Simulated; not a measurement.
# C₂H₃F₃: geometry at several levels

Wanted for C₂H₃F₃: geometry at several levels.

Computed with an electronic-structure code (the levels named in each step, unless a step's input says otherwise).

**Measured values to compare with.**

From NIST CCCBDB Release 22 (SRD 101), experimental dipoles, for the gas of C2H3F3: dipole moment 2.32 D.

The runs below are set against these values where they give the same quantity.

## 1. Starting point

Bond lengths: C1–C2 1.507 Å, C2–F3 1.342 Å, C2–F4 1.341 Å, C2–F5 1.343 Å, C1–H6 1.094 Å, C1–H7 1.099 Å, C1–H8 1.067 Å. Angles: C1–C2–F3 112.6°, C1–C2–F4 111.7°, C1–C2–F5 112.7°, F3–C2–F4 106.5°, F3–C2–F5 106.4°, F4–C2–F5 106.5°, C2–C1–H6 108.6°, C2–C1–H7 108.4°, C2–C1–H8 110.2°, H6–C1–H7 111.4°, H6–C1–H8 108.7°, H7–C1–H8 109.6°.

Coordinates:

```xyz
8

C     1.5430   -0.2922    0.0423
C     0.0625   -0.0113    0.0015
F    -0.5842   -0.7761   -0.8924
F    -0.1913    1.2620   -0.3327
F    -0.5373   -0.2216    1.1841
H     1.6922   -1.3428    0.3099
H     2.0022    0.3785    0.7814
H     1.9769   -0.1186   -0.9167
```

## 2. A rough first relaxation, PBE-D4/def2-SVP

This run stands in another session on the same molecule. It ended at:

```xyz
8

C     1.5324   -0.2929    0.0470
C     0.0519   -0.0058    0.0000
F    -0.5794   -0.7908   -0.9071
F    -0.1948    1.2829   -0.3408
F    -0.5361   -0.2251    1.2016
H     1.6971   -1.3489    0.3296
H     2.0141    0.3646    0.7939
H     1.9788   -0.1061   -0.9469
```

## 3. Relaxation, r2SCAN-D4/def2-TZVPP

input.yaml reads:

```yaml
crystal:
  periodic: [false, false, false]
  atoms:
    - { symbol: C, position_ang: [1.53241509, -0.29292831, 0.0470433] }
    - { symbol: C, position_ang: [0.05190254, -0.00575705, -2.861e-05] }
    - { symbol: F, position_ang: [-0.57937111, -0.79079695, -0.90714129] }
    - { symbol: F, position_ang: [-0.19477684, 1.28289409, -0.34077526] }
    - { symbol: F, position_ang: [-0.53610301, -0.22509808, 1.201622] }
    - { symbol: H, position_ang: [1.69710148, -1.34894991, 0.32964243] }
    - { symbol: H, position_ang: [2.01413581, 0.36462715, 0.79387624] }
    - { symbol: H, position_ang: [1.97875605, -0.10610095, -0.9469388] }
basis:
  gaussian: { orbitals: def2-TZVPP }
hamiltonian:
  xc: r2scan
  dispersion: d4
relax:
  f_tol: 0.002
  max_steps: 150
```

Launch:

```console
> dft run input.yaml --threads 4 --pin off --max-ram 10240MiB --backend cpu --events-out ev --progress --plain --runs-dir out
```

The log of the run (excerpt; [...] marks lines left out):

```text
Warning: RAYON_NUM_THREADS=4 ignored (pool sized by the plan → 4); use --threads N
[...]
Functional definition: r2SCAN
[...]
1005 factors; their error is unknown
[...]
mean field -10274.11895730 eV, -377.5669076330 hartree, gradient 7.6e-5 eV, S^2 0.000000; 0 other end points of the search recorded, 0 dependent functions left out
[...]
reference -10274.11896496 eV, -377.5669079144 hartree; 21, 21 occupied and 176, 176 virtual orbitals, 1005 factors
relax step   1: F+E_penalty+E_count = -10274.14477799 eV  Δ(F+E_penalty+E_count) = +0.000e0 eV  max|allowed force component| = 5.219e-1 eV/Å  Δτ_max = 0.0000 Å  (28 SCF iters, accepted)
[...]
relax step   3: F+E_penalty+E_count = -10274.16632712 eV  Δ(F+E_penalty+E_count) = -1.959e-3 eV  max|allowed force component| = 9.582e-3 eV/Å  Δτ_max = 0.0060 Å  (32 SCF iters, accepted)
[...]
relax step   4: F+E_penalty+E_count = -10274.16633020 eV  Δ(F+E_penalty+E_count) = -3.081e-6 eV  max|allowed force component| = 1.823e-3 eV/Å  Δτ_max = 0.0003 Å  (33 SCF iters, accepted)
1005 factors; their error is unknown
mean field -10274.14048733 eV, -377.5676988469 hartree, gradient 2.2e-5 eV, S^2 0.000000; 1 other end points of the search recorded, 0 dependent functions left out
[...]
reference -10274.14049493 eV, -377.5676991262 hartree; 21, 21 occupied and 176, 176 virtual orbitals, 1005 factors
Total energy: -10274.16633780 eV, -377.5686488342 hartree
Atom 0 at     1.533369    -0.293055     0.047207 Å, force    -0.001823     0.000417     0.000012 eV/Å
Atom 1 at     0.064343    -0.008177     0.000482 Å, force    -0.000833     0.000064     0.000304 eV/Å
Atom 2 at    -0.570793    -0.786672    -0.900568 Å, force     0.000427     0.000187     0.000506 eV/Å
Atom 3 at    -0.189162     1.273238    -0.338738 Å, force     0.000160    -0.000630     0.000018 eV/Å
Atom 4 at    -0.528202    -0.223844     1.193702 Å, force     0.000452     0.000356    -0.000783 eV/Å
Atom 5 at     1.687725    -1.333976     0.324987 Å, force     0.000537    -0.000167    -0.000233 eV/Å
Atom 6 at     2.000989     0.357045     0.784232 Å, force     0.000546    -0.000298     0.000109 eV/Å
Atom 7 at     1.965791    -0.106669    -0.934004 Å, force     0.000534     0.000071     0.000067 eV/Å
Dipole moment:     0.468853    -0.090919     0.014895 e Å
```

Run time: 12 s. Hardware: 4 threads of Arm Neoverse V2, shared host; peak memory 0.4 GiB.

The steps of the relaxation:

```csv
step,energy from step 1 (eV),largest force component (eV/Å)
1,0.0000,0.5219
2,-0.0196,0.1545
3,-0.0215,0.0096
4,-0.0216,0.0018
```

Step 1 is the start.

Before: Bond lengths: C1–C2 1.509 Å, C2–F3 1.356 Å, C2–F4 1.356 Å, C2–F5 1.356 Å, C1–H6 1.106 Å, C1–H7 1.106 Å, C1–H8 1.105 Å. Angles: C1–C2–F3 111.6°, C1–C2–F4 111.6°, C1–C2–F5 111.5°, F3–C2–F4 107.3°, F3–C2–F5 107.3°, F4–C2–F5 107.3°, C2–C1–H6 109.6°, C2–C1–H7 109.6°, C2–C1–H8 109.6°, H6–C1–H7 109.3°, H6–C1–H8 109.3°, H7–C1–H8 109.3°.

After: Bond lengths: C1–C2 1.497 Å, C2–F3 1.350 Å, C2–F4 1.350 Å, C2–F5 1.350 Å, C1–H6 1.088 Å, C1–H7 1.088 Å, C1–H8 1.088 Å. Angles: C1–C2–F3 111.9°, C1–C2–F4 111.9°, C1–C2–F5 111.9°, F3–C2–F4 106.9°, F3–C2–F5 106.9°, F4–C2–F5 106.9°, C2–C1–H6 109.2°, C2–C1–H7 109.2°, C2–C1–H8 109.2°, H6–C1–H7 109.7°, H6–C1–H8 109.7°, H7–C1–H8 109.7°.

## 4. Relaxation, B3LYP-D4/def2-TZVPP

Edit input.yaml of step 3 so:

```diff
@@ -14,3 +14,3 @@
 hamiltonian:
-  xc: r2scan
+  xc: { name: B3LYP }
   dispersion: d4
```

Launch:

```console
> dft run input.yaml --threads 4 --pin off --max-ram 10240MiB --backend cpu --events-out ev --progress --plain --runs-dir out
```

The log of the run (excerpt; [...] marks lines left out):

```text
Warning: RAYON_NUM_THREADS=4 ignored (pool sized by the plan → 4); use --threads N
[...]
Functional definition: B3LYP
[...]
1005 factors; their error is unknown
[...]
mean field -10278.69085002 eV, -377.7349215912 hartree, gradient 1.6e-5 eV, S^2 0.000000; 0 other end points of the search recorded, 0 dependent functions left out
[...]
reference -10278.69104365 eV, -377.7349287073 hartree; 21, 21 occupied and 176, 176 virtual orbitals, 1005 factors
relax step   1: F+E_penalty+E_count = -10278.86128195 eV  Δ(F+E_penalty+E_count) = +0.000e0 eV  max|allowed force component| = 5.512e-1 eV/Å  Δτ_max = 0.0000 Å  (27 SCF iters, accepted)
[...]
relax step   4: F+E_penalty+E_count = -10278.88160367 eV  Δ(F+E_penalty+E_count) = -3.319e-6 eV  max|allowed force component| = 2.746e-3 eV/Å  Δτ_max = 0.0002 Å  (32 SCF iters, accepted)
[...]
reference -10278.71094738 eV, -377.7356601556 hartree; 21, 21 occupied and 176, 176 virtual orbitals, 1005 factors
Total energy: -10278.88179608 eV, -377.7419387296 hartree
Atom 0 at     1.534612    -0.293293     0.047258 Å, force     0.000823    -0.000224    -0.000114 eV/Å
Atom 1 at     0.061179    -0.007567     0.000386 Å, force     0.000510    -0.000045     0.000120 eV/Å
Atom 2 at    -0.573322    -0.787312    -0.901197 Å, force    -0.000030    -0.000033     0.000021 eV/Å
Atom 3 at    -0.191267     1.274697    -0.339499 Å, force    -0.000110     0.000050    -0.000055 eV/Å
Atom 4 at    -0.530560    -0.223310     1.194854 Å, force    -0.000153     0.000058     0.000049 eV/Å
Atom 5 at     1.690986    -1.333231     0.324210 Å, force    -0.000398    -0.000269     0.000070 eV/Å
Atom 6 at     2.003722     0.355071     0.783591 Å, force    -0.000372     0.000244     0.000256 eV/Å
Atom 7 at     1.968710    -0.107164    -0.932304 Å, force    -0.000270     0.000220    -0.000348 eV/Å
Dipole moment:     0.478904    -0.092873     0.015227 e Å
```

Wall time 11 s (4 threads of Arm Neoverse V2, shared host); peak memory 0.4 GiB.

The steps of the relaxation:

```
step  E - E(step 1) (eV)  largest force component (eV/Å)
   1              0.0000                          0.5512
   2             -0.0186                          0.1610
   3             -0.0203                          0.0095
   4             -0.0203                          0.0027
   5             -0.0203                          0.0008
```

Step 1 is the start.

Before: Bond lengths: C1–C2 1.509 Å, C2–F3 1.356 Å, C2–F4 1.356 Å, C2–F5 1.356 Å, C1–H6 1.106 Å, C1–H7 1.106 Å, C1–H8 1.105 Å. Angles: C1–C2–F3 111.6°, C1–C2–F4 111.6°, C1–C2–F5 111.5°, F3–C2–F4 107.3°, F3–C2–F5 107.3°, F4–C2–F5 107.3°, C2–C1–H6 109.6°, C2–C1–H7 109.6°, C2–C1–H8 109.6°, H6–C1–H7 109.3°, H6–C1–H8 109.3°, H7–C1–H8 109.3°.

After: Bond lengths: C1–C2 1.502 Å, C2–F3 1.350 Å, C2–F4 1.350 Å, C2–F5 1.350 Å, C1–H6 1.087 Å, C1–H7 1.087 Å, C1–H8 1.087 Å. Angles: C1–C2–F3 111.8°, C1–C2–F4 111.8°, C1–C2–F5 111.8°, F3–C2–F4 107.0°, F3–C2–F5 107.0°, F4–C2–F5 107.0°, C2–C1–H6 109.3°, C2–C1–H7 109.3°, C2–C1–H8 109.3°, H6–C1–H7 109.6°, H6–C1–H8 109.6°, H7–C1–H8 109.6°.

## 5. The levels compared

| level | C1–C2 (Å) | C2–F3 (Å) | C2–F4 (Å) | rotational constants (MHz) | dipole (D) | CPU time |
| --- | --- | --- | --- | --- | --- | --- |
| r2SCAN-D4/def2-TZVPP | 1.4971 | 1.3496 | 1.3496 | 5459.3, 5172.2, 5172.2 | 2.30 | 45 s |
| B3LYP-D4/def2-TZVPP | 1.5016 | 1.3504 | 1.3504 | 5450, 5157.6, 5157.6 | 2.34 | 40 s |

Constants are for the commonest isotopes at the equilibrium geometry; times are CPU times of the relaxations.

## 6. Outcome

| quantity | value |
| --- | --- |
| C1–C2 at B3LYP-D4/def2-TZVPP | 1.502 Å |
| C2–F3 at B3LYP-D4/def2-TZVPP | 1.350 Å |
| C2–F4 at B3LYP-D4/def2-TZVPP | 1.350 Å |

In words: The C1–C2 distance spreads over 0.004 Å, from r2SCAN-D4/def2-TZVPP (shortest) to B3LYP-D4/def2-TZVPP. Against the measured dipole moment of C2H3F3, 2.32 D (NIST CCCBDB Release 22 (SRD 101), experimental dipoles), the calculated 2.34 D is off by +1.0 %. That is B3LYP-D4/def2-TZVPP.
